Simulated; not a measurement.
**CHAl (singlet): inputs that go wrong at angle Al1–C2–H3 = 160.6°**

2 inputs are run for CHAl (singlet) as typed; the log has to tell whether the result can be used and what must change.

Program: an electronic-structure code, Gaussian basis. Level of theory: the settings change from run to run. These are calculated values, not measurements.

## 1. What is computed

The geometry derives from a PBE0/def2-TZVP stationary point (not a proven minimum). One angle is set to the value named; bond lengths are kept.

3 atoms, charge 0, spin multiplicity 1.

Atoms are counted from 1 here; the program's logs count them from 0.

Bond lengths: Al1–C2 1.850 Å, C2–H3 1.096 Å. Angles: Al1–C2–H3 160.6°.

## 2. Try 1

File in.yaml:

```yaml
crystal:
  periodic: [false, false, false]
  atoms:
    - {symbol: Al, position_ang: [0.000000, -0.342284, 1.545396]}
    - {symbol: C, position_ang: [0.000000, -0.081790, -0.286663]}
    - {symbol: H, position_ang: [0.000000, 0.424075, -1.258733]}
basis:
  gaussian: {orbitals: "6-31++G**"}
magnetization: {spin_polarized: false}
correlation: {method: mp2, frozen_orbitals: {Al: 9}}
accuracy: high
scf: {lower_state_search: off}
```

The run is started by

```sh
> dft run in.yaml --threads 1 --pin off --events-out ev --progress --plain --max-ram 2393MiB
```

Output:

```text
Functional definition: HF
  name "HF"
  cite "Fock, Z. Phys. 61, 126 (1930) doi:10.1007/BF01340294"
  parent pbe
  exchange = exact_x
  correlation = 0
these checks for a lower state are left out or cut short: stability, starts, cluster_reference, orbital_swaps, neighbouring_geometries, increment
Error: "frozen_orbitals" has no count for C
```

Run time: 0.03 s. Hardware: 1 thread of Arm Neoverse V1, shared host.

What is wrong: The run was refused. The frozen-orbital counts are incomplete or too large. Cure: leave frozen_orbitals out, or give each element a count that its core has.

## 3. Try 2

File in.yaml:

```yaml
crystal:
  periodic: [false, false, false]
  atoms:
    - {symbol: Al, position_ang: [0.000000, -0.342284, 1.545396]}
    - {symbol: C, position_ang: [0.000000, -0.081790, -0.286663]}
    - {symbol: H, position_ang: [0.000000, 0.424075, -1.258733]}
basis:
  gaussian: {orbitals: cc-pVTZ}
magnetization: {spin_polarized: false, initial_magnetization: 1}
correlation: {method: ccsd_t, electrons: outside_noble_gas}
accuracy: high
```

Launched as before.

Output:

```text
Error: a molecule whose nuclei and cores have a total charge of 20 cannot have a net charge of 0 together with 1 unpaired electrons
```

Run time: 0.03 s. Hardware: 1 thread of Arm Neoverse V1, shared host.

**Diagnosis.** The run was refused. The number of unpaired electrons doesn't fit the electron count. Fix: make charge and initial_magnetization agree.

## 4. How the runs ended

| try | level | ended | cause | time |
| --- | --- | --- | --- | --- |
| 1 | MP2 on RHF/6-31++G** | refused | the frozen-orbital counts are incomplete or too large | 0.03 s |
| 2 | CCSD(T) on ROHF/cc-pVTZ | refused | the number of unpaired electrons doesn't fit the electron count | 0.03 s |

2 refused.
